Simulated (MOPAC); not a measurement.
Input for MOPAC: AM1 on CH2O2 (SMILES O=CO), a point of a bond scan (R = 0.778 Å).

```
AM1 1SCF PRECISE CHARGE=0 THREADS=1
CH2O2

O     -0.61348862 1     0.97602168 1     0.15784499 1
C     -0.37364633 1    -0.18996972 1     0.03505430 1
O      0.84795257 1    -0.71189604 1    -0.16855699 1
H     -1.11669459 1    -0.99665294 1     0.07136674 1
H      1.35587928 1    -0.12360627 1    -0.19050860 1
```

The log:

```
*******************************************************************************
 **                                                                           **
 **                              MOPAC v23.2.5                                **
 **                                                                           **
 *******************************************************************************
 ** MOPAC's Digital Object Identifier: https://doi.org/10.5281/zenodo.6511958 **
 **                                                                           **
 ** Please cite the open-source release paper for use of this MOPAC version:  **
 ** J. E. Moussa and J. J. P. Stewart (2026)                                  **
 ** MOPAC: An open-source semiempirical molecular orbital program             **
 ** J. Open Source Softw., 11(119), 8025, https://doi.org/10.21105/joss.08025 **
 *******************************************************************************

                              AM1 CALCULATION RESULTS

 *******************************************************************************
 *  AM1        - The AM1 Hamiltonian to be used
 *
 *
 *
 *                 CHARGE ON SYSTEM = 0
 *
 *
 *
 *  PRECISE    - TIGHTER CRITERIA TO BE USED
 *  1SCF       - DO 1 SCF AND THEN STOP
 *  THREADS=1  - MULTI-THREADING NOT USED
 *  T=         - A TIME OF 172800.0 SECONDS REQUESTED
 *  DUMP=N     - RESTART FILE WRITTEN EVERY 7200.0 SECONDS REQUESTED
 *******************************************************************************
AM1 1SCF PRECISE CHARGE=0 THREADS=1
 CH2O2

   ATOM   CHEMICAL          X               Y               Z
  NUMBER   SYMBOL      (ANGSTROMS)     (ANGSTROMS)     (ANGSTROMS)

     1       O         -0.61348862  *   0.97602168  *   0.15784499  *
     2       C         -0.37364633  *  -0.18996972  *   0.03505430  *
     3       O          0.84795257  *  -0.71189604  *  -0.16855699  *
     4       H         -1.11669459  *  -0.99665294  *   0.07136674  *
     5       H          1.35587928  *  -0.12360627  *  -0.19050860  *



          CARTESIAN COORDINATES

    NO.       ATOM           X           Y           Z

     1         O         -0.6135      0.9760      0.1578
     2         C         -0.3736     -0.1900      0.0351
     3         O          0.8480     -0.7119     -0.1686
     4         H         -1.1167     -0.9967      0.0714
     5         H          1.3559     -0.1236     -0.1905

  H: (AM1): M.J.S. DEWAR ET AL, J. AM. CHEM. SOC. 107 3902-3909 (1985)
  C: (AM1): M.J.S. DEWAR ET AL, J. AM. CHEM. SOC. 107 3902-3909 (1985)
  O: (AM1): M.J.S. DEWAR ET AL, J. AM. CHEM. SOC. 107 3902-3909 (1985)

           Empirical Formula: C H2 O2  =     5 atoms



      MOLECULAR POINT GROUP   :   Cs


      RHF CALCULATION, NO. OF DOUBLY OCCUPIED LEVELS = 9


 -------------------------------------------------------------------------------
 AM1 1SCF PRECISE CHARGE=0 THREADS=1
 CH2O2



     1SCF WAS SPECIFIED, SO BFGS WAS NOT USED
     SCF FIELD WAS ACHIEVED


                              AM1 CALCULATION
                                                       MOPAC v23.2.5 Linux




          FINAL HEAT OF FORMATION =        -68.80676 KCAL/MOL =    -287.88748 KJ/MOL


          COSMO AREA              =         70.25 SQUARE ANGSTROMS
          COSMO VOLUME            =         51.50 CUBIC ANGSTROMS

          IONIZATION POTENTIAL    =         11.883141 EV
          HOMO LUMO ENERGIES (EV) =        -11.883  1.043
          NO. OF FILLED LEVELS    =          9
          MOLECULAR WEIGHT        =         46.0256         POINT GROUP:  Cs

          MOLECULAR DIMENSIONS (Angstroms)

            Atom       Atom       Distance
            H     5    H     4     2.63522
            O     3    O     1     2.09244
            O     1    H     4     0.00000


          SCF CALCULATIONS        =          1





   ATOM   CHEMICAL          X               Y               Z
  NUMBER   SYMBOL      (ANGSTROMS)     (ANGSTROMS)     (ANGSTROMS)

     1       O         -0.61348862  *   0.97602168  *   0.15784499  *
     2       C         -0.37364633  *  -0.18996972  *   0.03505430  *
     3       O          0.84795257  *  -0.71189604  *  -0.16855699  *
     4       H         -1.11669459  *  -0.99665294  *   0.07136674  *
     5       H          1.35587928  *  -0.12360627  *  -0.19050860  *

                             CARTESIAN COORDINATES

   1    O       -0.613488620     0.976021680     0.157844990
   2    C       -0.373646330    -0.189969720     0.035054300
   3    O        0.847952570    -0.711896040    -0.168556990
   4    H       -1.116694590    -0.996652940     0.071366740
   5    H        1.355879280    -0.123606270    -0.190508600


           Empirical Formula: C H2 O2  =     5 atoms



      MOLECULAR POINT GROUP   :   Cs


                  EIGENVALUES
 -42.16108 -38.30414 -25.41554 -19.55479 -18.49265 -16.70666 -14.99082 -12.94722
 -11.88314   1.04293   2.55147   4.12852   5.44361   6.98051


              NET ATOMIC CHARGES AND DIPOLE CONTRIBUTIONS

  ATOM NO.   TYPE          CHARGE      No. of ELECS.   s-Pop       p-Pop
    1          O          -0.333032        6.3330     1.90532     4.42771
    2          C           0.269034        3.7310     1.24703     2.48393
    3          O          -0.289091        6.2891     1.82177     4.46732
    4          H           0.149675        0.8503     0.85033
    5          H           0.203414        0.7966     0.79659
 DIPOLE           X         Y         Z       TOTAL
 POINT-CHG.    -0.157    -1.656    -0.108     1.666
 HYBRID         0.405     0.371    -0.025     0.550
 SUM            0.248    -1.284    -0.133     1.315


          ATOMIC ORBITAL ELECTRON POPULATIONS

     Atom    s        px        py        pz
    1  O   1.90532   1.82251   1.18908   1.41612
    2  C   1.24703   0.85145   0.90615   0.72634
    3  O   1.82177   1.20574   1.41349   1.84809
    4  H   0.85033
    5  H   0.79659

 **********************
 *                    *
 * JOB ENDED NORMALLY *
 *                    *
 **********************




 == MOPAC DONE ==
```

The run finished.

Cost: around 0.010 core-seconds (rough).
